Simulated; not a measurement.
## Interlayer binding energy of 1T (CdI2-type) ZrS2 at several levels of theory

Reference value: 17.0 meV/Å² (published RPA@PBE value, bulk, per in-plane cell area per layer; no zero-point energy; arXiv:1612.03524).

Task: What do LDA, PBE, PBE-D3(BJ), r²SCAN, PBE0-D4 give, and how far is each from the reference?

Result: 
```tsv
level (code)	value (meV/Å²)	cell (Å³/atom)	difference (%)
LDA	13.3	21.09	-22
PBE	0.7	26.53	-96
PBE-D3(BJ)	25.7	21.81	+51
r²SCAN	4.5	23.98	-74
PBE0-D4	18.1	22.33	+6.5
```

Once the reference is moved by up to 10.0 % (a margin picked here for doubts on the reference and the settings) and values within 3.3 % count as equal, the nearest can be PBE0-D4 (+6.5 %) or LDA (-22 %). Among them PBE (-96 %) misses by most.

The reference is itself a calculation, with limits of its own.  LDA: LDA has no dispersion term either, though it tends to give short spacings of layers, chains or molecules. PBE, r²SCAN: the cell comes from a level without a dispersion term, which matters for the spacing of layers, chains or molecules. Each level is taken at its own relaxed cell. The program's density-functional and Hartree–Fock values are scalar-relativistic unless marked +SOC, with PAW data made under PBE.

Differences are worked out from the printed values.

The program is a first-principles code.
